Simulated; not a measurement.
# Chalcopyrite AgAlS2, band gap

Reference value: 3.6 eV (measured, temperature not stated, not corrected to a static lattice, direct or pseudo-direct at Γ; as tabulated in Ghosh et al. (2024), arXiv:2401.16805). Lower measured gaps are also reported, so the differences below hold for this reference only.

```tsv
level (code)	value (eV)
LDA	1.74
LDA+SOC	1.73 (direct)
PBE	1.96
PBE+SOC	?
RPBE	2.10
r²SCAN	2.50
r²SCAN+SOC	2.49 (direct)
HSE06	?
PBE0+SOC	?
```

**Question.** Some entries are withheld; supply them.

**Answer.** 
- PBE+SOC, value (eV): 1.94 (direct)
- HSE06, value (eV): 3.12
- PBE0+SOC, value (eV): 3.80 (direct)

Differences against the reference: LDA -1.86 eV, LDA+SOC -1.87 eV, PBE -1.64 eV, PBE+SOC -1.66 eV, RPBE -1.50 eV, r²SCAN -1.10 eV, r²SCAN+SOC -1.11 eV, HSE06 -0.48 eV, PBE0+SOC +0.20 eV.

Nearest, and too close to rank with a margin of 0.25 eV (twice that across the reference) picked here for doubts on the reference and the settings, and for temperature and zero-point motion: PBE0+SOC (+0.20 eV), HSE06 (-0.48 eV). Farthest off: LDA (-1.86 eV), LDA+SOC (-1.87 eV). Within 1 eV: HSE06, PBE0+SOC.

Semilocal Kohn–Sham gaps run low as a rule, and all computed values are for a static lattice, while measured ones hold electron–phonon shifts unless said otherwise. Spin–orbit coupling is included only where a level's name says +SOC; with heavier elements it mostly lowers gaps and can invert bands.  Values are at a cell published in a computational study (arXiv:1011.1463), with atoms relaxed with PBEsol; it need not match the measured cell. Cutoffs and k meshes differ between the levels. The program's density-functional and Hartree–Fock values are scalar-relativistic unless marked +SOC, with PAW data made under PBE.

Differences are worked out from the printed values.
